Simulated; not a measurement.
**Question.** Te (trigonal Se type, P3_121) is relaxed with DFT-PBE with PAW potentials. What lattice parameters of the conventional cell result?

**Answer.** a = 4.525 Å, c = 5.951 Å.

**Question.** Give the free coordinates with the occupied sites.

**Answer.** In one choice of origin and axes:

| atom | site | symmetry | x | y | z |
|---|---|---|---|---|---|
| Te | 3a | .2. | 0.7322 | 0.7322 | 0.0000 |

**Question.** Is it a metal or does it have a gap at this level?

**Answer.** A gap of 0.21 eV, indirect.

Measured, for comparison: gap (eV) 0.33 [compiled measured gap; temperature not stated; as given in Manish Kothakonda, Aaron D. Kaplan, Eric B. Isaacs et al., ACS Materials Au (2022), arXiv:2208.02841] against 0.21 (no spin–orbit coupling). The calculation is for a static lattice.

Symmetry was held in the PBE relaxation. A crystal of weakly bound chains computed without a dispersion correction: the cell and the soft elastic constants depend strongly on that. Scalar-relativistic: spin–orbit coupling is off unless named, which matters more the heavier the elements.

Potentials: the later of the program's two PAW sets.
